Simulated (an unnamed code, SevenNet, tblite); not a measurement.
## Equilibrium lattice constant a of zinc-blende CuI: levels of theory against measurement

Reference value: 6.053 ± 0.003 Å (measured, temperature not stated, no zero-point or thermal correction, our sources range from 6.044 to 6.054; as tabulated in arXiv:2305.18931).

```
level (code)         value (Å)  difference (%)
-------------------  ---------  --------------
SevenNet-0               6.054           +0.02
LDA (unnamed code)             5.862           -3.16
PBE (unnamed code)             6.079           +0.43
PBEsol (unnamed code)          5.939           -1.88
PBEsol+SOC (unnamed code)      5.942           -1.83
PBE-D3(BJ) (unnamed code)      5.971           -1.35
PBE-D4 (unnamed code)          5.971           -1.35
rVV10 (unnamed code)           6.089           +0.59
r²SCAN (unnamed code)          6.023           -0.50
r²SCAN+SOC (unnamed code)      6.025           -0.46
HSE06 (unnamed code)           6.094           +0.68
```

The reference's temperature isn't stated, so close values are not ranked against it. Off by more than 1.25 %, or 1.75 % on the side where a correction would as a rule narrow the miss (bounds picked here): LDA (-3.16 %), PBEsol (-1.88 %), PBEsol+SOC (-1.83 %).

The measured value isn't corrected to a static lattice, so vibrations enter the comparison. A static lattice is as a rule a little smaller than the measured one. Cutoffs and k meshes differ between the levels. The unnamed code's density-functional and Hartree–Fock values are scalar-relativistic unless marked +SOC, with PAW data made under PBE.

Machine-learned potentials (SevenNet-0) are trained on DFT data: a solid inside that data is no test of them.

Differences are worked out from the printed values.

The unnamed code is a program for electronic structure.
